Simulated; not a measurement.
**H2O (triplet): trial inputs and their diagnosis at distance H1–H2 along a hydrogen transfer = 0.745 Å**

2 inputs are run for H2O (triplet) as typed; the log has to tell whether the result can be used and what must change.

Computed with an electronic-structure code, Gaussian basis. Level: the settings change from run to run.

11 further runs of the same task are left out: 1 for a mislabelled method, 9 that didn't finish, 1 set aside as unsound or not needed.

### 1 The system

The geometry derives from fragments relaxed apart (PBE0/def2-TZVP) and kept rigid, so it is no stationary point. A hydrogen atom is moved between rigid fragments.

3 atoms, charge 0, spin multiplicity 3.

Atoms are counted from 1 here; the program's logs count them from 0.

Bond lengths: H1–H2 0.745 Å.

Coordinates:

```xyz
3
charge 0, multiplicity 3
H     0.00000    0.00000   -0.99367
H     0.00000    0.00000   -0.24867
O     0.00000    0.00000    1.24233
```

### 2 Try 1

Input file in.yaml:

```yaml
crystal:
  periodic: [false, false, false]
  atoms:
    - {symbol: H, position_ang: [0.000000, 0.000000, -0.993667]}
    - {symbol: H, position_ang: [0.000000, 0.000000, -0.248667]}
    - {symbol: O, position_ang: [0.000000, 0.000000, 1.242333]}
basis:
  gaussian: {orbitals: def2-SVP}
magnetization: {spin_polarized: false, initial_magnetization: 2}
correlation: {active_space: {window: {electrons: 8, orbitals: 2}}}
```

The run is started by

```console
$ dft run in.yaml --threads 1 --pin off --events-out ev --progress --plain --max-ram 2393MiB
```

Output:

```text
Functional definition: HF
  name "HF"
  cite "Fock, Z. Phys. 61, 126 (1930) doi:10.1007/BF01340294"
  parent pbe
  exchange = exact_x
  correlation = 0
232 factors; integrals over basis functions are off by at most 1.4e-3 eV
mean field evaluation 1: about -2061.7276 eV, gradient 9.1e0 eV
mean field evaluation 2: about -2061.7277 eV, gradient 9.1e0 eV
mean field evaluation 4: about -2063.0186 eV, gradient 1.6e0 eV
mean field evaluation 8: about -2063.0431 eV, gradient 7.2e-4 eV
mean field evaluation 16: about -2063.0431 eV, gradient 2.2e-5 eV
mean field evaluation 32: about -2062.7440 eV, gradient 4.0e-1 eV
mean field -2063.04313891 eV, -75.8154369742 hartree, gradient 1.0e-6 eV, S^2 2.000000; 9 other end points of the search recorded, 0 dependent functions left out
reference -2063.04313891 eV, -75.8154369742 hartree; 6, 4 occupied and 18, 20 virtual orbitals, 232 factors
Error: 8 electrons in 2 orbitals form no window around the highest filled level of the reference
```

Wall time 0.12 s (1 thread of Arm Neoverse V2, shared host).

Diagnosis: The run stopped with an error. The active window can't be built from these electrons and orbitals. To mend it, choose counts that fit the spin, the electrons and the basis.

### 3 Try 2

Input file in.yaml:

```yaml
crystal:
  periodic: [false, false, false]
  atoms:
    - {symbol: H, position_ang: [0.000000, 0.000000, -0.993667]}
    - {symbol: H, position_ang: [0.000000, 0.000000, -0.248667]}
    - {symbol: O, position_ang: [0.000000, 0.000000, 1.242333]}
basis:
  gaussian: {orbitals: cc-pVTZ}
magnetization: {spin_polarized: false, initial_magnetization: 2}
hamiltonian: {xc: pbe}
correlation: {method: fic_mrcisd_q, electrons: outside_noble_gas, active_space: {window: {electrons: 4, orbitals: 4}}}
```

Same command.

Output:

```text
Error: invalid value for `correlation.active_space`: it starts from restricted Hartree–Fock orbitals; set hamiltonian.xc: hf without magnetization.spin_polarized
```

Run time: 0.03 s. Hardware: 1 thread of Arm Neoverse V2, shared host.

**Diagnosis.** The run was refused. An active space is asked on a functional's orbitals. Fix: start from Hartree-Fock.

### 4 Summary

```csv
try,level,ended,cause,time
1,"CASSCF(8,2)/def2-SVP",stopped by an error,the active window can't be built from these electrons and orbitals,0.12 s
2,"MRCISD+Q(4,4)/cc-pVTZ",refused,an active space is asked on a functional's orbitals,0.03 s
```

1 stopped by an error, 1 refused.
